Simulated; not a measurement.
Data sheet: MgSe (DFT)

MgSe:
```cif
data_Mg4Se4
_chemical_formula_sum 'Se4 Mg4'
_space_group_name_H-M_alt 'Fm-3m'
_space_group_IT_number 225
_space_group_name_Hall '-F 4 2 3'
_cell_length_a 5.47223
_cell_length_b 5.47223
_cell_length_c 5.47223
_cell_angle_alpha 90.000
_cell_angle_beta 90.000
_cell_angle_gamma 90.000
loop_
_atom_site_label
_atom_site_type_symbol
_atom_site_symmetry_multiplicity
_atom_site_Wyckoff_symbol
_atom_site_fract_x
_atom_site_fract_y
_atom_site_fract_z
_atom_site_occupancy
Se1 Se 4 a 0.00000 0.00000 0.00000 1
Mg1 Mg 4 b 0.50000 0.50000 0.50000 1
```
(The calculation used a cell of 2 atoms; values per cell refer to that cell.)

Space group Fm-3m (No. 225), rock salt; conventional cell a = b = c = 5.472 Å, α = β = γ = 90.00°.

Method: r²SCAN (plane waves, PAW). Geometry: relaxed at this level of theory. Other levels are named where they apply.

### Cell and energy

Volume per atom: 20.48 Å³
Density: 4.19 g/cm³
Formation energy from the elements (no fitted shifts): -141 kJ/mol of atoms

### Electronic structure

- Band gap: 2.48 eV (indirect)
- Valence-band maximum: at Γ
- Conduction-band minimum: at X (3 equivalent valleys)
- Smallest direct gap on the standard path: 3.44 eV
- Electron effective mass: 0.25, 0.25, 0.48 mₑ (principal values)
- Electron effective mass with spin–orbit coupling: 0.25, 0.25, 0.48 mₑ (principal values)
- Hole effective mass, band 1 of 3 at the edge: 0.79 along [100], 12 along [110], 2.1 along [111] (mₑ)
- Hole effective mass, band 2 of 3 at the edge: 0.79 along [100], 0.79 along [110], 2.1 along [111] (mₑ)
- Hole effective mass, band 3 of 3 at the edge: 0.20 along [100], 0.16 along [110], 0.15 along [111] (mₑ)
- Hole effective mass with spin–orbit coupling, band 1 of 2 at the edge: 0.77 along [100], 1.5 along [110], 2.1 along [111] (mₑ)
- Hole effective mass with spin–orbit coupling, band 2 of 2 at the edge: 0.25 along [100], 0.22 along [110], 0.21 along [111] (mₑ)
- HSE06 gap on the r²SCAN cell: 2.66 eV
- Gap with spin–orbit coupling: 2.34 eV

### Mechanics

Bulk modulus (Birch–Murnaghan fit): 66.2 GPa
Pressure derivative B′: 4.1

### Charges

- Bader charges: Se -1.69, Mg +1.69 e

Measured values beside these (the calculation is for a static lattice, so differences also hold thermal and zero-point effects unless the basis says static lattice):

| quantity | measured | r²SCAN | basis and source |
|---|---|---|---|
| a (Å) | 5.460 | 5.472 | room temperature; as given in M J Lucero, T M Henderson, G E Scuseria, Journal of Physics Condensed Matter (2012), arXiv:1111.4515 |
| ΔH_f (eV/atom) | -1.52 | -1.46 | room temperature; 298 K; as given in Yubo Zhang, Daniil A. Kitchaev, Julia Yang et al., npj Computational Materials (2018), doi:10.1038/s41524-018-0065-z |

The cell was relaxed with r²SCAN under the symmetry of its start. The references are the lowest solids computed at this level, not always the standard phases. Scalar-relativistic: spin–orbit coupling is off unless named, which matters more the heavier the elements.

Potentials: the later of the program's two PAW sets.
